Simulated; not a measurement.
For SnS (Pnma, No. 62), PBE-D3(BJ) (PAW) gives:

| Item | Value |
|---|---|
| cohesive energy | 3.91 eV/atom |
| band gap | 0.65 eV |

Question: What does PBE0 (PAW) give for the same quantities?

Answer: 
- cohesive energy: 3.44 eV/atom (decreases by 0.47 eV/atom)
- band gap: 1.95 eV (rises by 1.30 eV)

For comparison: band gap 1.08 eV (measured, temperature not stated, no zero-point or thermal correction, compiled measured gap; kind and temperature not stated; as tabulated in Kothakonda et al. (2022), arXiv:2208.02841).

Changes are worked out from the printed values.

Unless a cell is named, each level is at its own relaxed cell (PBE-D3(BJ) 23.75, PBE0 25.42 Å³/atom).

Levels without +SOC leave out spin–orbit coupling, which shifts energies and cells of such heavy elements.

Levels without +SOC have no spin–orbit coupling; where heavier elements are present it shifts gaps, mostly down, and can invert bands. Density-functional gaps are differences of (generalised) Kohn–Sham levels.

Caveats: the cell comes from a level without a dispersion term, which matters for the spacing of layers, chains or molecules (PBE0); the relaxation could not lower the start's symmetry, so the cell can be a saddle point above a distorted one (PBE-D3(BJ), PBE0). The program's density-functional and Hartree–Fock values are scalar-relativistic unless marked +SOC, with PAW data made under PBE.

The program is a first-principles code.
